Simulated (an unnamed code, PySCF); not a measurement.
## Bulk modulus of grey tin (α-Sn): levels of theory against measurement

Reference value: 42.8 GPa (measured, 0 K value with the zero-point phonon effect removed; as tabulated in Mejia-Rodriguez and Trickey (2018), arXiv:1807.09216).

What do LDA, PBE, PBE+SOC, PBE-D3(BJ), PBEsol-D3(BJ), rVV10, r²SCAN+SOC, LC-ωPBE, PBE0, r²SCAN0, Hartree–Fock, MP2 give, and how far is each from the reference?


| level (code) | value (GPa) | cell (Å³/atom) | error (%) |
|---|---|---|---|
| LDA (unnamed code) | 44.3 | 33.89 | +3.5 |
| PBE (unnamed code) | 35.1 | 36.85 | -18.0 |
| PBE+SOC (unnamed code) | 35.5 | 36.85 | -17.1 |
| PBE-D3(BJ) (unnamed code) | 38.7 | 35.47 | -9.6 |
| PBEsol-D3(BJ) (unnamed code) | 45.4 | 33.83 | +6.1 |
| rVV10 (unnamed code) | 35.2 | 37.36 | -17.8 |
| r²SCAN+SOC (unnamed code) | 42.4 | 35.36 | -0.9 |
| LC-ωPBE (unnamed code) | 63.1 | 32.65 | +47 |
| PBE0 (unnamed code) | 43.8 | 35.04 | +2.3 |
| r²SCAN0 (unnamed code) | 48.4 | 34.38 | +13.1 |
| Hartree–Fock (unnamed code) | 51.4 | 36.02 | +20 |
| MP2 (PySCF) | 47.4 ± 1 | 33.45 | +10.7 |

Once the reference is moved by up to 5.0 % (a margin picked here for doubts on the reference and the settings) and values within 1.7 % count as equal, the nearest can be r²SCAN+SOC (-0.9 %), PBE0 (+2.3 %), LDA (+3.5 %), PBEsol-D3(BJ) (+6.1 %) or PBE-D3(BJ) (-9.6 %). Farthest off of all the levels in the table: LC-ωPBE (+47 %).

A ± on a computed value is a rough bar: the spread of its extrapolation, a floor set from checks against published values, or a statistical error. Each level is taken at its own relaxed cell. Cutoffs and k meshes differ between the levels. The unnamed code's density-functional and Hartree–Fock values are scalar-relativistic unless marked +SOC, with PAW data made under PBE.

Differences are worked out from the printed values.

The unnamed code is a first-principles code.
